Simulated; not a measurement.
# AlP (triplet): inputs that go wrong at distance Al1–P2 = 2.433 Å

3 inputs are run for AlP (triplet) as typed; the log has to tell whether the result can be used and what must change.

The runs use an electronic-structure code, Gaussian basis; the settings change from run to run.

19 further runs of the same task are left out: 1 for a known fault of the program, 11 that didn't finish, 7 set aside as unsound or not needed.

### Step 1. What is computed

The geometry derives from a PBE0/def2-TZVP stationary point (not a proven minimum). One bond is set to the value named and the two fragments are kept rigid.

2 atoms, charge 0, spin multiplicity 3.

Atoms are counted from 1 here; the program's logs count them from 0.

Bond lengths: Al1–P2 2.433 Å.

### Step 2. Input 1

in.yaml

```yaml
crystal:
  periodic: [false, false, false]
  atoms:
    - {symbol: Al, position_ang: [0.000000, 0.000000, 0.000000]}
    - {symbol: P, position_ang: [0.000000, 0.000000, 4.597640]}
basis:
  gaussian: {orbitals: "6-31G*"}
magnetization: {spin_polarized: false, initial_magnetization: 2}
hamiltonian: {pseudopotentials: {relativity: scalar}}
correlation: {method: fic_nevpt4_sd, electrons: outside_noble_gas, active_space: {window: {electrons: 4, orbitals: 3}, states: [{multiplicity: 3, weights: [1, 1, 1]}]}}
```

Launch:

```bash
$ dft run in.yaml --threads 1 --pin off --events-out ev --progress --plain --max-ram 2393MiB
```

The log of the run, cut to the lines that bear on the results:

```text
Functional definition: HF
  name "HF"
  cite "Fock, Z. Phys. 61, 126 (1930) doi:10.1007/BF01340294"
  parent pbe
[...]
549 factors; integrals over basis functions are off by at most 1.1e-7 eV
[...]
mean field -15880.60761599 eV, -583.6015656251 hartree, gradient 1.8e-6 eV, S^2 2.000000; 20 other end points of the search recorded, 0 dependent functions left out
reference -15880.60761599 eV, -583.6015656251 hartree; 15, 13 occupied and 23, 25 virtual orbitals, 549 factors
state -15880.48754229 eV, -583.5971529980 hartree
state -15879.80235893 eV, -583.5719729740 hartree
state -15879.80235893 eV, -583.5719729740 hartree
state -15880.48754229 eV, -583.5971529980 hartree; corrected -15884.91736612 eV, -583.7599460213 hartree
state -15879.80235893 eV, -583.5719729740 hartree; corrected -15883.57832843 eV, -583.7107372938 hartree
state -15879.80235893 eV, -583.5719729740 hartree; corrected -15883.57832843 eV, -583.7107372938 hartree
Total energy: -15884.02467433 eV, -583.7271402030 hartree
Relativity: scalar
```

Run time: 3.7 s. Hardware: 1 thread of Arm Neoverse V1, shared host.

Diagnosis: The run converged, which proves nothing about the input. The coordinates are scaled by the bohr-ångström factor. The shortest distance is 4.60 Å, against 2.43 Å in the geometry of step 1. Its energy belongs to another geometry. Fix: restore the coordinates in ångström.

### Step 3. Input 2

in.yaml

```yaml
crystal:
  periodic: [false, false, false]
  atoms:
    - {symbol: Al, position_ang: [0.000000, 0.000000, 0.000000]}
    - {symbol: P, position_ang: [0.000000, 0.000000, 2.433000]}
basis:
  gaussian: {orbitals: 6-31G}
magnetization: {spin_polarized: false, initial_magnetization: 2}
correlation: {method: fic_mrcisd_q_relaxed, electrons: outside_noble_gas, active_space: {window: {electrons: 4, orbitals: 5}, states: [{multiplicity: 3, weights: [1, 0.5, 1, 1]}]}}
scf: {lower_state_search: light}
frozen_core: true
```

Launched as before.

The log of the run:

```text
Error: YAML parse error: error: line 11 column 1: unknown field `frozen_core`, expected one of crystal, accuracy, basis, kpoints, hamiltonian, magnetization, projection, total_charge, correlation, batch, efield, external_charges, scf, relax, neb, saddle, md, ramp, phonons, dielectric, real_time, elastic, magnetic_configurations, gw, evaluate, workflow, output, checkpoint, execution
  --> <input>:11:1
   |
 9 | correlation: {method: fic_mrcisd_q_relaxed, electrons: outside_no…
10 | scf: {lower_state_search: light}
11 | frozen_core: true
   | ^ unknown field `frozen_core`, expected one of crystal, accuracy, basis, kpoints, hamiltonian, magnetization, projection, total_charge, correlation, batch, efield, external_charges, scf, relax, neb, saddle, md, ramp, phonons, dielectric, real_time, elastic, magnetic_configurations, gw, evaluate, workflow, output, checkpoint, execution
```

Run time: 0.03 s. Hardware: 1 thread of Arm Neoverse V1, shared host.

**Diagnosis.** The run was refused. The input holds a key that the program doesn't read here. Cure: remove it or spell it as the reference does.

### Step 4. Input 3

in.yaml

```yaml
crystal:
  periodic: [false, false, false]
  atoms:
    - {symbol: Al, position_ang: [0.000000, 0.050000, 2.483000]}
    - {symbol: P, position_ang: [0.000000, 0.000000, 2.433000]}
basis:
  gaussian: {orbitals: aug-cc-pVDZ}
magnetization: {spin_polarized: false, initial_magnetization: 2}
hamiltonian: {pseudopotentials: {relativity: scalar}}
correlation: {method: bccd, electrons: valence}
scf: {lower_state_search: off}
output: {forces: true}
```

The command is unchanged.

The log of the run, cut to the lines that bear on the results:

```text
Functional definition: HF
  name "HF"
  cite "Fock, Z. Phys. 61, 126 (1930) doi:10.1007/BF01340294"
  parent pbe
[...]
557 factors; integrals over basis functions are off by at most 1.1e-5 eV
[...]
a density is far from that of the atoms, so the factors are made again for it
631 factors; integrals over basis functions are off by at most 1.9e-6 eV
[...]
mean field 10357.83481011 eV, 380.6434084791 hartree, gradient 1.3e-6 eV, S^2 2.000000; 1 other end points of the search recorded, 0 dependent functions left out
10 core orbitals not correlated: weight in the atoms' cores, before any rotation towards them, 0.788 or more for the frozen orbitals, at most 0.031 for the correlated occupied ones
reference 10357.83481011 eV, 380.6434084791 hartree; 5, 3 occupied and 39, 41 virtual orbitals, 631 factors
second order -1.65909656 eV of doubles, -0.01496761 eV of singles
cycle   1  -1.79996988 eV  change   -1.3e-1 eV  update   2.5e-2
[...]
cycle  11  -1.83112767 eV  change    3.5e-8 eV  update   3.1e-7
[...]
Total energy: 10356.00368245 eV, 380.5761157784 hartree
Relativity: scalar
Atom 0 at     0.000000     0.050000     2.483000 Å, force    -0.000000 367679.491811 367679.491811 eV/Å
Atom 1 at     0.000000     0.000000     2.433000 Å, force     0.000000 -367679.491811 -367679.491811 eV/Å
Dipole moment:    -0.000000    -0.115626    -0.115626 e Å
Checks for a lower state left out: starts, cluster_reference, orbital_swaps, neighbouring_geometries, increment
```

Run time: 5.5 s. Hardware: 1 thread of Arm Neoverse V1, shared host.

What is wrong: The run converged, which proves nothing about the input. One atom lies on top of another. The shortest distance is 0.07 Å, against 2.43 Å in the geometry of step 1. Its energy belongs to another geometry. Fix: restore its position.

### Step 5. Summary

| input | level | ended | cause | time |
| --- | --- | --- | --- | --- |
| 1 | NEVPT4(SD)(4,3)/6-31G* | converged | the coordinates are scaled by the bohr-ångström factor | 3.7 s |
| 2 | MRCISD+Q(relaxed)(4,5)/6-31G | refused | the input holds a key that the program doesn't read here | 0.03 s |
| 3 | BCCD on ROHF/aug-cc-pVDZ | converged | one atom lies on top of another | 5.5 s |

2 converged, 1 refused. The input that converges on a wrong geometry or spin is the dangerous one: no error points at it, so geometry and ⟨S²⟩ have to be checked.
